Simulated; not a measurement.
Chalcopyrite ZnSiP2 was calculated with rVV10 (PAW).

Settings: plane-wave cutoff 520 eV, 10×10×10 k mesh, Fermi–Dirac smearing 0.01 eV, scalar-relativistic PAW data made under PBE.

Computed at the level's own relaxed cell.

Question: Predict the band gap, lattice constant a, pressure derivative B′ of the bulk modulus and bulk modulus B0.

Answer: 
band gap: 1.39 eV (direct)
lattice constant a: 5.435 Å
pressure derivative B′ of the bulk modulus: 4.5
bulk modulus B0: 83.1 GPa

Measured, for comparison: band gap 2.1 eV (temperature not stated, not corrected to a static lattice, single crystal, optical, our sources range from 2.07 to 2.30; as tabulated in Martinez et al. (2015), arXiv:1506.05371); lattice constant a 5.399 Å (293 K, not corrected to a static lattice; as tabulated in Martinez et al. (2015), arXiv:1506.05371). Computed (rounded) less measured: band gap -0.71 eV (-0.68 eV to -0.91 eV over the range), lattice constant a +0.7 %.

Note: the bulk modulus comes from volumes at which shape and atoms were relaxed.

Static lattice: no zero-point or thermal effects.

It cost about 22 core-minutes (a rough figure) of CPU time.
